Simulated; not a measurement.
Problem. AlN (zinc blende, F-43m) is relaxed with PBEsol (plane waves, PAW). What lattice parameters of the conventional cell result?

Solution. a = 4.378 Å.

Problem. Is it a metal or does it have a gap at this level?

Solution. A gap of 3.19 eV, indirect.

Measured, for comparison: gap (eV) 5.34 [temperature not stated; as given in Daiki Deguchi, Kazunori Sato, Hiori Kino et al., Japanese Journal of Applied Physics (2016), arXiv:1512.06930] against 3.19. The calculation is for a static lattice.

Symmetry was held in the PBEsol relaxation.

Potentials: the later of the program's two PAW sets.
